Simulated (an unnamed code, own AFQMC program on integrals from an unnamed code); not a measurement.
# CH₂Si (triplet): quantum Monte Carlo beside coupled cluster at distance Si1–C2 = 1.820 Å, cc-pVDZ

How near does AFQMC come to the top of the ladder for CH₂Si (triplet)?

Computed with the unnamed code, Gaussian basis, and an in-house AFQMC program on its integrals; all values are calculated. Level: cc-pVDZ, frozen cores.

Plan: PBE (unrestricted); r2SCAN (unrestricted); PBE0 (unrestricted); B3LYP (unrestricted); wB97M-V (unrestricted); B2PLYP (unrestricted); CCSD(T) on UHF; CCSDT(Q) on UHF; Phaseless AFQMC, CISD trial on UHF; Phaseless AFQMC, single-determinant trial on UHF; Free-projection AFQMC, CISD trial on UHF; CCSD(T) on ROHF; CCSDT(Q) on ROHF; Phaseless AFQMC, CISD trial on ROHF; Phaseless AFQMC, single-determinant trial on ROHF; Free-projection AFQMC, CISD trial on ROHF.

1 further run of the same task is left out (it didn't finish). Runs told in other sessions of the task aren't counted.

## (1) What is computed

The geometry derives from a PBE0/def2-TZVP stationary point (not a proven minimum). One bond is set to the value named and the two fragments are kept rigid.

4 atoms, charge 0, spin multiplicity 3.

Atoms are counted from 1 here; the program's logs count them from 0.

Bond lengths: Si1–C2 1.820 Å, Si1–H3 1.492 Å, Si1–H4 1.492 Å. Angles: C2–Si1–H3 125.7°, C2–Si1–H4 125.7°, H3–Si1–H4 108.7°.

## (2) PBE (unrestricted)

Input file in.yaml:

```yaml
crystal:
  periodic: [false, false, false]
  atoms:
    - {symbol: Si, position_ang: [0.000000, 0.000000, 0.477506]}
    - {symbol: C, position_ang: [0.000000, 0.000000, -1.342750]}
    - {symbol: H, position_ang: [0.000000, 1.212489, 1.347482]}
    - {symbol: H, position_ang: [0.000000, -1.212489, 1.347482]}
basis:
  gaussian: {orbitals: cc-pVDZ}
magnetization: {spin_polarized: true, initial_magnetization: 2}
hamiltonian: {xc: {name: PBE}}
output: {orbitals: {seedname: orbitals}}
```

Launch:

```
dft run in.yaml --threads 1 --pin off --events-out ev --progress --plain --max-ram 1382MiB
```

The program printed:

```text
Functional definition: PBE
  name "PBE"
  cite "Perdew, Burke & Ernzerhof, Phys. Rev. Lett. 77, 3865 (1996) doi:10.1103/PhysRevLett.77.3865"
  parent pbe
  parameter kappa = 0.804
  parameter beta = 0.06672455060314922
  exchange = pbe_x(kappa = kappa, mu = beta*pi^2/3)
  correlation = pbe_c(beta = beta)
534 factors; their error is unknown
mean field evaluation 1: about -8931.5988 eV, gradient 2.2e1 eV
mean field evaluation 2: about -8901.5070 eV, gradient 5.7e1 eV
mean field evaluation 4: about -8935.0116 eV, gradient 2.8e0 eV
mean field evaluation 8: about -8935.0721 eV, gradient 2.2e-2 eV
mean field evaluation 16: about -8935.0721 eV, gradient 4.0e-5 eV
mean field evaluation 32: about -8933.7463 eV, gradient 1.2e1 eV
mean field evaluation 64: about -8935.0693 eV, gradient 1.1e-1 eV
mean field -8935.07214050 eV, -328.3578447541 hartree, gradient 6.0e-6 eV, S^2 2.004868; 7 other end points of the search recorded, 0 dependent functions left out
reference -8935.07216721 eV, -328.3578457355 hartree; 12, 10 occupied and 30, 32 virtual orbitals, 534 factors
Total energy: -8935.07216721 eV, -328.3578457355 hartree
```

Run time: 6 s. Hardware: 1 thread of Intel Xeon Platinum 8259CL at 2.50GHz (Skylake/Cascade Lake), shared host.

From the report: ⟨S²⟩ of the determinant 2.005 (pure triplet: 2.00).

## (3) r2SCAN (unrestricted)

Edit in.yaml of step 2 so:

```diff
@@ -10,3 +10,2 @@
 magnetization: {spin_polarized: true, initial_magnetization: 2}
-hamiltonian: {xc: {name: PBE}}
-output: {orbitals: {seedname: orbitals}}
+hamiltonian: {xc: {name: r2SCAN}}
```

The command is unchanged.

The program printed, cut to the lines that bear on the results:

```text
Functional definition: r2SCAN
  name "r2SCAN"
  cite "Furness, Kaplan, Ning, Perdew & Sun, J. Phys. Chem. Lett. 11, 8208 (2020) doi:10.1021/acs.jpclett.0c02405"
  cite "Furness, Kaplan, Ning, Perdew & Sun, J. Phys. Chem. Lett. 11, 9248 (2020) doi:10.1021/acs.jpclett.0c03077"
  parent r2scan
[...]
534 factors; their error is unknown
[...]
mean field -8939.30038554 eV, -328.5132298930 hartree, gradient 1.1e-6 eV, S^2 2.300974; 5 other end points of the search recorded, 0 dependent functions left out
reference -8939.30039406 eV, -328.5132302062 hartree; 12, 10 occupied and 30, 32 virtual orbitals, 534 factors
Total energy: -8939.30039406 eV, -328.5132302062 hartree
```

It took 12 s on 1 thread of Intel Xeon Platinum 8259CL at 2.50GHz (Skylake/Cascade Lake), shared host.

From the report: ⟨S²⟩ of the determinant 2.301 (pure triplet: 2.00).

## (4) PBE0 (unrestricted)

Edit in.yaml of step 3 so:

```diff
@@ -10,2 +10,3 @@
 magnetization: {spin_polarized: true, initial_magnetization: 2}
-hamiltonian: {xc: {name: r2SCAN}}
+hamiltonian: {xc: {name: PBE0}}
+output: {orbitals: {seedname: orbitals}}
```

Same command.

The program printed:

```text
Functional definition: PBE0
  name "PBE0"
  cite "Adamo & Barone, J. Chem. Phys. 110, 6158 (1999) doi:10.1063/1.478522"
  cite "Perdew, Burke & Ernzerhof, Phys. Rev. Lett. 77, 3865 (1996) doi:10.1103/PhysRevLett.77.3865"
  parent pbe
  parameter a = 0.25
  parameter kappa = 0.804
  parameter beta = 0.06672455060314922
  exchange = (1 - a)*pbe_x(kappa = kappa, mu = beta*pi^2/3) + a*exact_x
  correlation = pbe_c(beta = beta)
402 factors; integrals over basis functions are off by at most 1.3e-3 eV
mean field evaluation 1: about -8934.0071 eV, gradient 1.7e1 eV
mean field evaluation 2: about -8921.3759 eV, gradient 4.0e1 eV
mean field evaluation 4: about -8935.8660 eV, gradient 9.7e-1 eV
mean field evaluation 8: about -8935.9456 eV, gradient 1.6e-1 eV
mean field evaluation 16: about -8935.9465 eV, gradient 1.7e-4 eV
mean field -8935.94653882 eV, -328.3899782996 hartree, gradient 8.6e-6 eV, S^2 2.005679; 1 other end points of the search recorded, 0 dependent functions left out
reference -8935.94655870 eV, -328.3899790302 hartree; 12, 10 occupied and 30, 32 virtual orbitals, 402 factors
Total energy: -8935.94655870 eV, -328.3899790302 hartree
```

It took 2.4 s on 1 thread of Intel Xeon Platinum 8259CL at 2.50GHz (Skylake/Cascade Lake), shared host.

From the report: ⟨S²⟩ of the determinant 2.006 (pure triplet: 2.00).

## (5) B3LYP (unrestricted)

Edit in.yaml of step 4 so:

```diff
@@ -10,3 +10,2 @@
 magnetization: {spin_polarized: true, initial_magnetization: 2}
-hamiltonian: {xc: {name: PBE0}}
-output: {orbitals: {seedname: orbitals}}
+hamiltonian: {xc: {name: B3LYP}}
```

The command is unchanged.

The program printed, cut to the lines that bear on the results:

```text
Functional definition: B3LYP
  name "B3LYP"
  cite "Stephens, Devlin, Chabalowski & Frisch, J. Phys. Chem. 98, 11623 (1994) doi:10.1021/j100096a001"
  cite "Becke, Phys. Rev. A 38, 3098 (1988) doi:10.1103/PhysRevA.38.3098"
  cite "Lee, Yang & Parr, Phys. Rev. B 37, 785 (1988) doi:10.1103/PhysRevB.37.785"
  cite "Vosko, Wilk & Nusair, Can. J. Phys. 58, 1200 (1980) doi:10.1139/p80-159"
[...]
402 factors; integrals over basis functions are off by at most 1.3e-3 eV
[...]
mean field -8941.27273453 eV, -328.5857123817 hartree, gradient 1.5e-6 eV, S^2 2.004071; 1 other end points of the search recorded, 0 dependent functions left out
reference -8941.27291864 eV, -328.5857191475 hartree; 12, 10 occupied and 30, 32 virtual orbitals, 402 factors
Total energy: -8941.27291864 eV, -328.5857191475 hartree
```

Run time: 2.2 s. Hardware: 1 thread of Intel Xeon Platinum 8259CL at 2.50GHz (Skylake/Cascade Lake), shared host.

From the report: ⟨S²⟩ of the determinant 2.004 (pure triplet: 2.00).

## (6) wB97M-V (unrestricted)

Edit in.yaml of step 5 so:

```diff
@@ -10,2 +10,3 @@
 magnetization: {spin_polarized: true, initial_magnetization: 2}
-hamiltonian: {xc: {name: B3LYP}}
+hamiltonian: {xc: {name: wB97M-V}}
+output: {orbitals: {seedname: orbitals}}
```

The command is unchanged.

The program printed, cut to the lines that bear on the results:

```text
Functional definition: wB97M-V
  name "wB97M-V"
  cite "Mardirossian & Head-Gordon, J. Chem. Phys. 144, 214110 (2016) doi:10.1063/1.4952647"
  cite "Becke, J. Chem. Phys. 107, 8554 (1997) doi:10.1063/1.475007"
  cite "Vydrov & Van Voorhis, J. Chem. Phys. 133, 244103 (2010) doi:10.1063/1.3521275"
  # Of w^i u^j: cxij and so on, Table III.
[...]
  gx(w, u) = 1 - cx + cx01*u + cx10*w
  gss(w, u) = css00 + css04*u^4 + css10*w + css20*w^2 + css43*w^4*u^3
  gos(w, u) = cos00 + cos10*w + (cos20 + cos21*u)*w^2 + (cos60 + cos61*u)*w^6
[...]
      + integral(e_c_pw_mod_opposite_spin*gos(b97_w_opposite, b97_u_opposite)) + vv10(b, c)
402 factors; integrals over basis functions are off by at most 1.3e-3 eV
142 factors; integrals over basis functions are off by at most 9.2e-6 eV
[...]
mean field -8939.47341887 eV, -328.5195887507 hartree, gradient 8.0e-6 eV, S^2 2.002579; 1 other end points of the search recorded, 0 dependent functions left out
reference -8939.47345033 eV, -328.5195899070 hartree; 12, 10 occupied and 30, 32 virtual orbitals, 402 factors
Total energy: -8939.47345033 eV, -328.5195899070 hartree
```

Run time: 7 s. Hardware: 1 thread of Intel Xeon Platinum 8259CL at 2.50GHz (Skylake/Cascade Lake), shared host.

From the report: ⟨S²⟩ of the determinant 2.003 (pure triplet: 2.00).

## (7) B2PLYP (unrestricted)

Edit in.yaml of step 6 so:

```diff
@@ -10,3 +10,3 @@
 magnetization: {spin_polarized: true, initial_magnetization: 2}
-hamiltonian: {xc: {name: wB97M-V}}
-output: {orbitals: {seedname: orbitals}}
+hamiltonian: {xc: {name: B2PLYP}}
+correlation: {electrons: outside_noble_gas}
```

The command is unchanged.

The program printed, cut to the lines that bear on the results:

```text
Functional definition: B2PLYP
  name "B2PLYP"
  cite "Grimme, J. Chem. Phys. 124, 034108 (2006) doi:10.1063/1.2148954"
  cite "Becke, Phys. Rev. A 38, 3098 (1988) doi:10.1103/PhysRevA.38.3098"
  cite "Lee, Yang & Parr, Phys. Rev. B 37, 785 (1988) doi:10.1103/PhysRevB.37.785"
[...]
402 factors; integrals over basis functions are off by at most 1.3e-3 eV
[...]
mean field -8934.33019379 eV, -328.3305787154 hartree, gradient 8.3e-6 eV, S^2 2.006326; 2 other end points of the search recorded, 0 dependent functions left out
6 core orbitals not correlated: weight in the atoms' cores, before any rotation towards them, 1.000 or more for the frozen orbitals, at most 0.000 for the correlated occupied ones
reference -8934.33031095 eV, -328.3305830207 hartree; 6, 4 occupied and 30, 32 virtual orbitals, 402 factors
second order -6.02804558 eV of doubles, -0.00000000 eV of singles
Total energy: -8935.95788325 eV, -328.3903951998 hartree
```

It took 4.5 s on 1 thread of Intel Xeon Platinum 8259CL at 2.50GHz (Skylake/Cascade Lake), shared host.

From the report: ⟨S²⟩ of the determinant 2.006 (pure triplet: 2.00).

## (8) CCSD(T) on UHF

Edit in.yaml of step 7 so:

```diff
@@ -10,3 +10,2 @@
 magnetization: {spin_polarized: true, initial_magnetization: 2}
-hamiltonian: {xc: {name: B2PLYP}}
-correlation: {electrons: outside_noble_gas}
+correlation: {method: ccsd_t, electrons: outside_noble_gas, hamiltonian_folder: ham}
```

The command is unchanged.

The program printed, cut to the lines that bear on the results:

```text
Functional definition: HF
  name "HF"
  cite "Fock, Z. Phys. 61, 126 (1930) doi:10.1007/BF01340294"
  parent pbe
[...]
402 factors; integrals over basis functions are off by at most 1.3e-3 eV
[...]
mean field -8919.46034616 eV, -327.7841218941 hartree, gradient 1.6e-6 eV, S^2 2.681000; 17 other end points of the search recorded, 0 dependent functions left out
determinant -8919.46034616 eV, -327.7841218941 hartree, with singles and doubles -8924.69601553 eV, -327.9765291946 hartree
determinant -8918.96846799 eV, -327.7660457047 hartree, with singles and doubles -8924.66733655 eV, -327.9754752615 hartree
determinant -8918.96272905 eV, -327.7658348026 hartree, with singles and doubles -8924.67909206 eV, -327.9759072683 hartree
determinant -8918.74644979 eV, -327.7578866864 hartree, with singles and doubles -8924.65761934 eV, -327.9751181604 hartree
[...]
determinant -8919.46034616 eV, -327.7841218941 hartree, with singles and doubles -8924.72335233 eV, -327.9775338034 hartree
determinant -8918.96846799 eV, -327.7660457047 hartree, with singles and doubles -8924.67437690 eV, -327.9757339896 hartree
determinant -8918.96272905 eV, -327.7658348026 hartree, with singles and doubles -8924.67944910 eV, -327.9759203893 hartree
determinant -8918.74644979 eV, -327.7578866864 hartree, with singles and doubles -8924.68631378 eV, -327.9761726618 hartree
6 core orbitals not correlated: weight in the atoms' cores, before any rotation towards them, 1.000 or more for the frozen orbitals, at most 0.000 for the correlated occupied ones
reference -8919.46034616 eV, -327.7841218941 hartree; 6, 4 occupied and 30, 32 virtual orbitals, 402 factors
second order -4.04498997 eV of doubles, -0.00000000 eV of singles
cycle   1  -5.26300423 eV  change    1.9e-6 eV  update   2.3e-6
perturbative correction -0.20664866 eV, -0.0075941983 hartree
Total energy: -8924.92999905 eV, -327.9851279304 hartree
```

Wall time 14 s (1 thread of Intel Xeon Platinum 8259CL at 2.50GHz (Skylake/Cascade Lake), shared host).

From the report: ⟨S²⟩ of the determinant 2.681 (pure triplet: 2.00); correlation -5.4697 eV; T1 0.063; largest double amplitude 0.16. The determinant of CCSD(T) (⟨S²⟩ 2.68) is far from a pure spin state, so its energy mixes those of several spin states; high orders of coupled cluster remove much of that, low ones don't.

This run also writes the integrals to the folder ham.

## (9) CCSDT(Q) on UHF

Edit in.yaml of step 8 so:

```diff
@@ -10,2 +10,2 @@
 magnetization: {spin_polarized: true, initial_magnetization: 2}
-correlation: {method: ccsd_t, electrons: outside_noble_gas, hamiltonian_folder: ham}
+correlation: {method: ccsdt_q, electrons: outside_noble_gas}
```

The command is unchanged.

The program printed, cut to the lines that bear on the results:

```text
Functional definition: HF
  name "HF"
  cite "Fock, Z. Phys. 61, 126 (1930) doi:10.1007/BF01340294"
  parent pbe
[...]
786 factors; integrals over basis functions are off by at most 1.9e-7 eV
[...]
mean field -8919.46038976 eV, -327.7841234964 hartree, gradient 1.6e-6 eV, S^2 2.681000; 17 other end points of the search recorded, 0 dependent functions left out
determinant -8919.46038976 eV, -327.7841234964 hartree, with singles and doubles -8924.69604422 eV, -327.9765302487 hartree
determinant -8918.96851866 eV, -327.7660475669 hartree, with singles and doubles -8924.66738358 eV, -327.9754769896 hartree
determinant -8918.96277998 eV, -327.7658366743 hartree, with singles and doubles -8924.67913912 eV, -327.9759089979 hartree
determinant -8918.74649550 eV, -327.7578883661 hartree, with singles and doubles -8924.65765798 eV, -327.9751195805 hartree
[...]
determinant -8918.96851866 eV, -327.7660475669 hartree, with singles and doubles -8924.67442426 eV, -327.9757357301 hartree
determinant -8918.96277998 eV, -327.7658366743 hartree, with singles and doubles -8924.67949604 eV, -327.9759221145 hartree
determinant -8918.74649550 eV, -327.7578883661 hartree, with singles and doubles -8924.68634414 eV, -327.9761737776 hartree
6 core orbitals not correlated: weight in the atoms' cores, before any rotation towards them, 1.000 or more for the frozen orbitals, at most 0.000 for the correlated occupied ones
reference -8919.46038976 eV, -327.7841234964 hartree; 6, 4 occupied and 30, 32 virtual orbitals, 786 factors
second order -4.04500360 eV of doubles, -0.00000000 eV of singles
cycle   1  -4.71796093 eV  change   -6.7e-1 eV  update   8.7e-2
[...]
cycle  27  -5.56080656 eV  change    4.5e-7 eV  update   9.7e-8
perturbative correction -0.02200235 eV, -0.0008085714 hartree
Total energy: -8925.04319867 eV, -327.9892879395 hartree
```

Run time: 37 s. Hardware: 1 thread of Intel Xeon Platinum 8259CL at 2.50GHz (Skylake/Cascade Lake), shared host; peak memory 0.26 GiB.

From the report: ⟨S²⟩ of the determinant 2.681 (pure triplet: 2.00); correlation -5.5828 eV; T1 0.078; largest double amplitude 0.22. The determinant of CCSDT(Q) (⟨S²⟩ 2.68) is far from a pure spin state, so its energy mixes those of several spin states; high orders of coupled cluster remove much of that, low ones don't.

## (10) Phaseless AFQMC, CISD trial on UHF

It reads the integrals that the CCSD(T) run on this determinant wrote.

Launch:

```
afqmc ham --method phaseless --trial cisd --walkers 60 --populations 1 --least-time 40 --time-step 0.005 --steps-per-block 50 --equilibration-blocks 28 --max-blocks 300 --target-error 0.00038 --factor-cut 1e-05 --start spin_pure --seed 9491 --release-times 0.24,0.51,0.99,1.62,2.4 --release-step 0.03 --release-every 4 --taylor-order 6
```

The program printed:

```text
orbitals 36  electrons 6 4  factors 266 of 402
reference energy -327.78412189 Eh
CCSD correlation -0.19341148 Eh in 17 cycles, weight of the determinant in the CISD state 0.7988
energy of the start -327.950307 Eh
 block  time / (1/Eh)  mean weight  energy / Eh
     1     0.250  1.0013  -327.961237
     2     0.500  0.9997  -327.967437
     3     0.750  1.0013  -327.979701
     4     1.000  0.9989  -327.981435
     5     1.250  1.0000  -327.984033
     6     1.500  1.0016  -327.984653
     7     1.750  1.0009  -327.989473
     8     2.000  0.9989  -327.991024
     9     2.250  1.0001  -327.987148
    10     2.500  1.0007  -327.984933
    17     4.250  1.0008  -327.983163
    25     6.250  1.0007  -327.990253
    33     8.250  1.0004  -327.990633
    41    10.250  0.9987  -327.982289
    49    12.250  0.9983  -327.982277
    57    14.250  0.9965  -327.985492
    65    16.250  1.0029  -327.985087
    73    18.250  0.9992  -327.981518
    81    20.250  0.9990  -327.992294
    89    22.250  1.0017  -327.986935
    97    24.250  0.9993  -327.983942
   105    26.250  0.9991  -327.994298
   113    28.250  0.9989  -327.992723
   121    30.250  1.0017  -327.993639
   129    32.250  0.9998  -327.991077
   137    34.250  1.0004  -327.983169
   145    36.250  0.9989  -327.993739
   153    38.250  0.9996  -327.980672
   161    40.250  1.0002  -327.986368
   169    42.250  0.9970  -327.986559
   177    44.250  1.0000  -327.986094
   185    46.250  0.9990  -327.990563
   193    48.250  1.0004  -327.989282
   201    50.250  0.9995  -327.986855
   209    52.250  0.9988  -327.998530
   217    54.250  0.9999  -327.980893
   225    56.250  1.0008  -327.985426
   233    58.250  0.9993  -327.994933
   241    60.250  0.9991  -327.987586
   249    62.250  1.0015  -327.989851
   257    64.250  1.0006  -327.989322
   265    66.250  0.9992  -327.992056
   273    68.250  1.0018  -327.988173
   281    70.250  0.9986  -327.992652
   289    72.250  1.0001  -327.984468
   297    74.250  0.9987  -327.992434
   305    76.250  0.9989  -327.989141
   313    78.250  0.9997  -327.985506
   321    80.250  0.9976  -328.002845
blocks merged  error / Eh  count
     1  0.000277  300
     2  0.000345  150
     4  0.000407  75
     8  0.000402  37
    16  0.000492  18
    32  0.000547  9
released: time / (1/Eh)  energy / Eh  error  mean overlap
  0.24  -327.988764  0.000597  0.9973
  0.51  -327.989698  0.000636  0.9907
  0.99  -327.989580  0.000581  0.9931
  1.62  -327.989197  0.000846  1.0000
  2.40  -327.988586  0.000869  0.9994
energy -327.988087 +/- 0.000492 Eh
```

Energy -8925.0105 ± 0.0134 eV. Caveats: constraint bias not in the error.

## (11) Phaseless AFQMC, single-determinant trial on UHF

It reads the integrals that the CCSD(T) run on this determinant wrote.

Launch:

```
afqmc ham --method phaseless --trial hf --walkers 120 --populations 1 --least-time 40 --time-step 0.005 --steps-per-block 20 --equilibration-blocks 112 --max-blocks 600 --target-error 0.00114 --factor-cut 1e-05 --start spin_pure --seed 4962 --taylor-order 6
```

The program printed:

```text
orbitals 36  electrons 6 4  factors 266 of 402
reference energy -327.78412189 Eh
CCSD correlation -0.19341148 Eh in 17 cycles, weight of the determinant in the CISD state 0.7988
energy of the start -327.795079 Eh
 block  time / (1/Eh)  mean weight  energy / Eh
     1     0.100  1.0011  -327.830226
     2     0.200  1.0002  -327.857789
     3     0.300  1.0000  -327.878090
     4     0.400  0.9999  -327.894207
     5     0.500  1.0025  -327.904415
     6     0.600  1.0020  -327.925059
     7     0.700  1.0013  -327.938679
     8     0.800  1.0022  -327.949300
     9     0.900  1.0014  -327.954313
    10     1.000  1.0007  -327.955965
    18     1.800  1.0012  -327.990831
    35     3.500  1.0003  -327.995472
    52     5.200  0.9991  -327.965323
    69     6.900  0.9992  -327.978261
    86     8.600  0.9995  -327.978854
   103    10.300  0.9990  -328.010960
   120    12.000  0.9993  -328.008277
   137    13.700  0.9990  -327.981584
   154    15.400  1.0007  -327.979571
   171    17.100  0.9992  -327.960028
   188    18.800  1.0001  -328.011600
   205    20.500  0.9977  -328.011323
   222    22.200  1.0000  -327.989776
   239    23.900  0.9989  -328.001344
   256    25.600  1.0021  -327.973606
   273    27.300  0.9990  -328.013713
   290    29.000  1.0026  -328.003508
   307    30.700  1.0008  -327.988297
   324    32.400  1.0008  -328.001920
   341    34.100  0.9998  -327.979267
   358    35.800  1.0001  -327.978841
   375    37.500  0.9991  -327.968674
   392    39.200  0.9974  -327.964718
   409    40.900  1.0011  -327.998633
   426    42.600  1.0001  -327.992194
   443    44.300  1.0001  -327.980670
   460    46.000  0.9994  -327.983477
   477    47.700  1.0004  -327.982888
   494    49.400  1.0006  -328.000841
   511    51.100  0.9997  -327.984185
   528    52.800  1.0012  -327.984188
   545    54.500  1.0008  -327.975137
   562    56.200  1.0003  -327.980674
   579    57.900  0.9998  -327.992762
   596    59.600  1.0001  -328.011555
   613    61.300  1.0003  -327.997911
   630    63.000  1.0007  -327.979762
   647    64.700  0.9996  -327.993534
   664    66.400  0.9990  -327.990027
   681    68.100  1.0005  -327.973666
   698    69.800  1.0004  -328.006761
blocks merged  error / Eh  count
     1  0.000542  600
     2  0.000723  300
     4  0.000930  150
     8  0.001183  75
    16  0.001415  37
    32  0.001450  18
    64  0.001536  9
energy -327.989698 +/- 0.001450 Eh
```

Hardware: 1 thread of Intel Xeon Platinum 8259CL at 2.50GHz (Skylake/Cascade Lake), shared host.

Energy -8925.0543 ± 0.0395 eV. Caveats: constraint bias not in the error.

(Continued in part 2 of 2.)
